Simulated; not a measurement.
# C₂H₄N₂O: one molecule under many settings, part 2 of 2

Gaussian basis; the settings change from run to run. The steps go on from the part before.

## Step 7: r2SCANh/def2-SVP

Options: D3(BJ) with three-body dispersion, high accuracy.

Contents of in.yaml:

```yaml
crystal:
  periodic: [false, false, false]
  atoms:
    - {symbol: N, position_ang: [0.060390, 2.088773, -0.524327]}
    - {symbol: C, position_ang: [-0.039375, 0.921133, -0.136449]}
    - {symbol: C, position_ang: [0.028886, -0.321864, 0.281969]}
    - {symbol: N, position_ang: [-0.110412, -1.439530, -0.544745]}
    - {symbol: O, position_ang: [0.120601, -0.665336, 1.607633]}
    - {symbol: H, position_ang: [-0.844760, 2.534827, -0.702376]}
    - {symbol: H, position_ang: [-0.457920, -1.209471, -1.462720]}
    - {symbol: H, position_ang: [0.740447, -1.985903, -0.610847]}
    - {symbol: H, position_ang: [0.590744, 0.031171, 2.074763]}
basis:
  gaussian: {orbitals: def2-SVP}
hamiltonian: {xc: {name: r2SCANh}, dispersion: d3bjatm}
accuracy: high
output: {forces: true}
```

Launch:

```sh
$ dft run in.yaml --threads 2 --pin off --events-out ev --progress --plain --max-ram 4352MiB
```

The log of the run:

```text
Functional definition: r2SCANh
  name "r2SCANh"
  cite "Bursch, Neugebauer, Ehlert & Grimme, J. Chem. Phys. 156, 134105 (2022) doi:10.1063/5.0086040"
  cite "Furness, Kaplan, Ning, Perdew & Sun, J. Phys. Chem. Lett. 11, 8208 (2020) doi:10.1021/acs.jpclett.0c02405"
  cite "Furness, Kaplan, Ning, Perdew & Sun, J. Phys. Chem. Lett. 11, 9248 (2020) doi:10.1021/acs.jpclett.0c03077"
  parent r2scan
  parameter a = 0.1
  parameter k0 = 0.174
  parameter k1 = 0.065
  parameter a1 = 4.9479
  exchange = (1 - a)*r2scan_x(k0 = k0, k1 = k1, a1 = a1) + a*exact_x
  correlation = r2scan_c
2134 factors; integrals over basis functions are off by at most 3.3e-9 eV
mean field evaluation 1: about -7147.1412 eV, gradient 5.9e1 eV
mean field evaluation 2: about -7143.1907 eV, gradient 7.4e1 eV
mean field evaluation 4: about -7154.0303 eV, gradient 3.3e0 eV
mean field evaluation 8: about -7154.1749 eV, gradient 6.4e-1 eV
mean field evaluation 16: about -7154.1759 eV, gradient 9.3e-5 eV
mean field -7154.17590155 eV, -262.9111151073 hartree, gradient 2.8e-8 eV, S^2 0.000000; 0 other end points of the search recorded, 0 dependent functions left out
the calculation of the forces begins
reference -7154.17590217 eV, -262.9111151302 hartree; 19, 19 occupied and 71, 71 virtual orbitals, 2134 factors
Total energy: -7154.22004833 eV, -262.9127374716 hartree
Atom 0 at     0.060390     2.088773    -0.524327 Å, force     0.277707     0.460321    -0.118275 eV/Å
Atom 1 at    -0.039375     0.921133    -0.136449 Å, force    -0.158462     0.221376    -0.114701 eV/Å
Atom 2 at     0.028886    -0.321864     0.281969 Å, force     0.118352    -0.653292     0.323956 eV/Å
Atom 3 at    -0.110412    -1.439530    -0.544745 Å, force    -0.180010     0.040308     0.158291 eV/Å
Atom 4 at     0.120601    -0.665336     1.607633 Å, force    -0.040650    -0.131652    -0.009436 eV/Å
Atom 5 at    -0.844760     2.534827    -0.702376 Å, force    -0.195927     0.081123    -0.047481 eV/Å
Atom 6 at    -0.457920    -1.209471    -1.462720 Å, force    -0.046675     0.011054    -0.193647 eV/Å
Atom 7 at     0.740447    -1.985903    -0.610847 Å, force     0.186936    -0.113924    -0.023515 eV/Å
Atom 8 at     0.590744     0.031171     2.074763 Å, force     0.038729     0.084685     0.024807 eV/Å
Dipole moment:     0.016593     0.016283    -0.161682 e Å
```

Wall time 7 s (2 threads of Arm Neoverse V2, shared host).

Largest force 0.739 eV/Å, dipole 0.78 D.

## Step 8: BHLYP/def2-SVP

This run has multiplicity 3, restricted open-shell orbitals.

in.yaml, as its differences from that of step 7:

```diff
@@ -14,4 +14,3 @@
   gaussian: {orbitals: def2-SVP}
-hamiltonian: {xc: {name: r2SCANh}, dispersion: d3bjatm}
-accuracy: high
-output: {forces: true}
+magnetization: {spin_polarized: false, initial_magnetization: 2}
+hamiltonian: {xc: {name: BHLYP}}
```

Same command.

The log of the run:

```text
Functional definition: BHLYP
  name "BHLYP"
  cite "Becke, J. Chem. Phys. 98, 1372 (1993) doi:10.1063/1.464304"
  cite "Becke, Phys. Rev. A 38, 3098 (1988) doi:10.1103/PhysRevA.38.3098"
  cite "Lee, Yang & Parr, Phys. Rev. B 37, 785 (1988) doi:10.1103/PhysRevB.37.785"
  parameter a = 0.5
  exchange = (1 - a)*b88_x + a*exact_x
  correlation = lyp_c
917 factors; integrals over basis functions are off by at most 1.3e-3 eV
mean field evaluation 1: about -7146.2176 eV, gradient 5.0e1 eV
mean field evaluation 2: about -7146.2143 eV, gradient 5.0e1 eV
mean field evaluation 4: about -7150.8678 eV, gradient 1.6e1 eV
mean field evaluation 8: about -7151.5483 eV, gradient 3.6e-1 eV
mean field evaluation 16: about -7151.5493 eV, gradient 1.2e-3 eV
mean field -7151.54925262 eV, -262.8145875397 hartree, gradient 2.0e-5 eV, S^2 2.000000; 0 other end points of the search recorded, 0 dependent functions left out
reference -7151.54939540 eV, -262.8145927868 hartree; 20, 18 occupied and 70, 72 virtual orbitals, 917 factors
Total energy: -7151.54939540 eV, -262.8145927868 hartree
```

Run time: 2.2 s. Hardware: 2 threads of Arm Neoverse V2, shared host.

## Step 9: LC-wPBE/ANO-RCC-VTZP

This run has charge +1, multiplicity 2, atoms shaken by 0.15 Å, a grid of angular degree 11.

Contents of in.yaml:

```yaml
crystal:
  periodic: [false, false, false]
  atoms:
    - {symbol: N, position_ang: [0.116499, 2.028185, -0.414338]}
    - {symbol: C, position_ang: [-0.258770, 0.828017, 0.103833]}
    - {symbol: C, position_ang: [0.132216, -0.298558, 0.261172]}
    - {symbol: N, position_ang: [0.078420, -1.269742, -0.831259]}
    - {symbol: O, position_ang: [0.168231, -0.649471, 1.248399]}
    - {symbol: H, position_ang: [-0.814759, 2.317657, -0.836135]}
    - {symbol: H, position_ang: [-0.444613, -1.046577, -1.149553]}
    - {symbol: H, position_ang: [0.844485, -1.957808, -0.551717]}
    - {symbol: H, position_ang: [0.721902, 0.127447, 2.153337]}
basis:
  gaussian: {orbitals: ANO-RCC-VTZP, final_grid: {core_spheres: 5, valence_spheres: 4, degree: 11}}
total_charge: 1
magnetization: {spin_polarized: true, initial_magnetization: 1}
hamiltonian: {xc: {name: LC-wPBE}}
output: {forces: true}
```

The command is unchanged.

The log of the run:

```text
Functional definition: LC-wPBE
  name "LC-wPBE"
  cite "Vydrov & Scuseria, J. Chem. Phys. 125, 234109 (2006) doi:10.1063/1.2409292"
  cite "Heyd & Scuseria, J. Chem. Phys. 120, 7274 (2004) doi:10.1063/1.1668634"
  cite "Ernzerhof & Perdew, J. Chem. Phys. 109, 3313 (1998) doi:10.1063/1.476928"
  cite "Perdew, Burke & Ernzerhof, Phys. Rev. Lett. 77, 3865 (1996) doi:10.1103/PhysRevLett.77.3865"
  parent pbe
  parameter omega = 0.4/bohr
  exchange = pbe_x_sr(omega) + exact_x_lr(omega)
  correlation = pbe_c
1328 factors; their error is unknown
479 factors; integrals over basis functions are off by at most 3.8e-5 eV
mean field evaluation 1: about -7130.5402 eV, gradient 6.1e1 eV
mean field evaluation 2: about -7131.3548 eV, gradient 5.7e1 eV
mean field evaluation 4: about -7143.2071 eV, gradient 2.0e0 eV
mean field evaluation 8: about -7143.2212 eV, gradient 6.4e-1 eV
mean field evaluation 16: about -7143.1811 eV, gradient 3.4e-2 eV
mean field evaluation 32: about -7143.1814 eV, gradient 1.2e-4 eV
mean field -7143.18137558 eV, -262.5070737302 hartree, gradient 8.1e-6 eV, S^2 0.760844; 2 other end points of the search recorded, 0 dependent functions left out
the calculation of the forces begins
reference -7143.18137559 eV, -262.5070737307 hartree; 19, 18 occupied and 187, 188 virtual orbitals, 1328 factors
Total energy: -7143.18137559 eV, -262.5070737307 hartree
Relativity: scalar
Atom 0 at     0.116499     2.028185    -0.414338 Å, force    -4.671308    -7.255722     2.809490 eV/Å
Atom 1 at    -0.258770     0.828017     0.103833 Å, force    -0.642958    22.738804    -9.022599 eV/Å
Atom 2 at     0.132216    -0.298558     0.261172 Å, force     0.261400    -5.305797   -24.697579 eV/Å
Atom 3 at     0.078420    -1.269742    -0.831259 Å, force    50.061416   -16.721045    34.749373 eV/Å
Atom 4 at     0.168231    -0.649471     1.248399 Å, force     6.346595    -9.486550    32.915266 eV/Å
Atom 5 at    -0.814759     2.317657    -0.836135 Å, force     1.188025     0.841593     0.442535 eV/Å
Atom 6 at    -0.444613    -1.046577    -1.149553 Å, force   -47.240042    17.793811   -31.781699 eV/Å
Atom 7 at     0.844485    -1.957808    -0.551717 Å, force    -2.635884     0.477035    -2.053099 eV/Å
Atom 8 at     0.721902     0.127447     2.153337 Å, force    -2.667245    -3.082130    -3.361686 eV/Å
Dipole moment:     0.072235    -0.068569     0.451061 e Å
```

Run time: 20 s. Hardware: 2 threads of Arm Neoverse V2, shared host; peak memory 0.84 GiB.

Largest force 63.192 eV/Å, ⟨S²⟩ 0.761.

## Step 10: CAM-B3LYP/pcseg-2

Options: multiplicity 3, restricted open-shell orbitals, atoms shaken by 0.08 Å, high accuracy.

Contents of in.yaml:

```yaml
crystal:
  periodic: [false, false, false]
  atoms:
    - {symbol: N, position_ang: [-0.089742, 2.156349, -0.583548]}
    - {symbol: C, position_ang: [0.047506, 0.839382, -0.130628]}
    - {symbol: C, position_ang: [-0.004891, -0.261017, 0.283569]}
    - {symbol: N, position_ang: [0.015215, -1.427626, -0.460688]}
    - {symbol: O, position_ang: [0.127653, -0.614797, 1.589938]}
    - {symbol: H, position_ang: [-0.759684, 2.459797, -0.710575]}
    - {symbol: H, position_ang: [-0.563688, -1.196721, -1.524470]}
    - {symbol: H, position_ang: [0.833126, -1.993997, -0.751575]}
    - {symbol: H, position_ang: [0.516571, 0.041804, 1.996811]}
basis:
  gaussian: {orbitals: pcseg-2}
magnetization: {spin_polarized: false, initial_magnetization: 2}
hamiltonian: {xc: {name: CAM-B3LYP}}
accuracy: high
output: {forces: true}
```

Launched as before.

The log of the run:

```text
Functional definition: CAM-B3LYP
  name "CAM-B3LYP"
  cite "Yanai, Tew & Handy, Chem. Phys. Lett. 393, 51 (2004) doi:10.1016/j.cplett.2004.06.011"
  cite "Iikura, Tsuneda, Yanai & Hirao, J. Chem. Phys. 115, 3540 (2001) doi:10.1063/1.1383587"
  cite "Becke, Phys. Rev. A 38, 3098 (1988) doi:10.1103/PhysRevA.38.3098"
  cite "Lee, Yang & Parr, Phys. Rev. B 37, 785 (1988) doi:10.1103/PhysRevB.37.785"
  cite "Vosko, Wilk & Nusair, Can. J. Phys. 58, 1200 (1980) doi:10.1139/p80-159"
  parameter alpha = 0.19
  parameter beta = 0.46
  parameter omega = 0.33/bohr
  parameter ac = 0.81
  # Exact exchange under (alpha + beta erf(omega r))/r, Becke's under what is left of 1/r.
  exchange = (1 - alpha - beta)*b88_x + beta*b88_x_sr(omega) + alpha*exact_x + beta*exact_x_lr(omega)
  correlation = (1 - ac)*vwn5_c + ac*lyp_c
3700 factors; integrals over basis functions are off by at most 1.7e-8 eV
468 factors; integrals over basis functions are off by at most 2.0e-9 eV
mean field evaluation 1: about -7146.0260 eV, gradient 6.9e1 eV
mean field evaluation 2: about -7146.2888 eV, gradient 6.9e1 eV
mean field evaluation 4: about -7150.2533 eV, gradient 4.3e1 eV
mean field evaluation 8: about -7155.5803 eV, gradient 1.9e0 eV
mean field evaluation 16: about -7155.6112 eV, gradient 7.2e-2 eV
mean field evaluation 32: about -7155.6114 eV, gradient 3.6e-5 eV
mean field -7155.61135471 eV, -262.9638670381 hartree, gradient 7.8e-8 eV, S^2 2.000000; 2 other end points of the search recorded, 0 dependent functions left out
the calculation of the forces begins
reference -7155.61137541 eV, -262.9638677989 hartree; 20, 18 occupied and 186, 188 virtual orbitals, 3700 factors
Total energy: -7155.61137541 eV, -262.9638677989 hartree
Atom 0 at    -0.089742     2.156349    -0.583548 Å, force    27.465380   -18.771837     6.842296 eV/Å
Atom 1 at     0.047506     0.839382    -0.130628 Å, force    -1.542613    19.150936    -6.694092 eV/Å
Atom 2 at    -0.004891    -0.261017     0.283569 Å, force     1.772482   -11.936498     4.022042 eV/Å
Atom 3 at     0.015215    -1.427626    -0.460688 Å, force    -3.088382    -0.581603    -6.115445 eV/Å
Atom 4 at     0.127653    -0.614797     1.589938 Å, force    -2.806360    -5.789329    -2.339283 eV/Å
Atom 5 at    -0.759684     2.459797    -0.710575 Å, force   -26.632123    12.620953    -4.849069 eV/Å
Atom 6 at    -0.563688    -1.196721    -1.524470 Å, force     2.532135    -0.907330     4.298189 eV/Å
Atom 7 at     0.833126    -1.993997    -0.751575 Å, force    -0.549269     0.750383     1.223945 eV/Å
Atom 8 at     0.516571     0.041804     1.996811 Å, force     2.848749     5.464325     3.611415 eV/Å
Dipole moment:     0.053902    -0.309668    -0.128076 e Å
```

It took 40 s on 2 threads of Arm Neoverse V2, shared host; peak memory 1.4 GiB.

Largest force 33.964 eV/Å, dipole 1.63 D.

## Step 11: The runs in one table

```tsv
level	charge	multiplicity	geometry	functions	energy (eV)	time
r2SCAN/ANO-RCC-VTZP	0	1	relaxed	206	-7167.339	3.1 min
RPBE/6-31G	0	1	relaxed	53	-7162.327	1 s
BHLYP/aug-cc-pVDZ	0	1	relaxed	151	-7160.928	2.6 s
RPA/STO-3G	0	1	shaken	29	-7035.359	1.4 s
B3LYP/6-31G*	1	2	relaxed	83	-7156.159	2 s
r2SCANh/def2-SVP	0	1	relaxed	90	-7154.220	7 s
BHLYP/def2-SVP	0	3	relaxed	90	-7151.549	2.2 s
LC-wPBE/ANO-RCC-VTZP	1	2	shaken	206	-7143.181	20 s
CAM-B3LYP/pcseg-2	0	3	shaken	206	-7155.611	40 s
```

## Step 12: Results

What follows sums up all 2 parts.

| quantity | value |
| --- | --- |
| runs | 9 |
| quickest | RPBE/6-31G, 1 s |
| slowest | r2SCAN/ANO-RCC-VTZP, 3.1 min |
| spread of total energies, same state and geometry | 13.1 eV |
| dipole, same state and geometry | 0.72 to 1.03 D |

Run time spans a factor of 185, from RPBE/6-31G to r2SCAN/ANO-RCC-VTZP. The jobs differ in tasks and options as well as level. Total energies at one charge and spin differ by 13 eV between levels, so only differences within one level mean anything. At the PBE0-D4/def2-TZVP geometry and in the same state, runs without warnings or point charges leave forces up to 2.14 eV/Å (RPBE/6-31G). At that geometry and state the dipole changes by 42 % between the lowest and highest value.
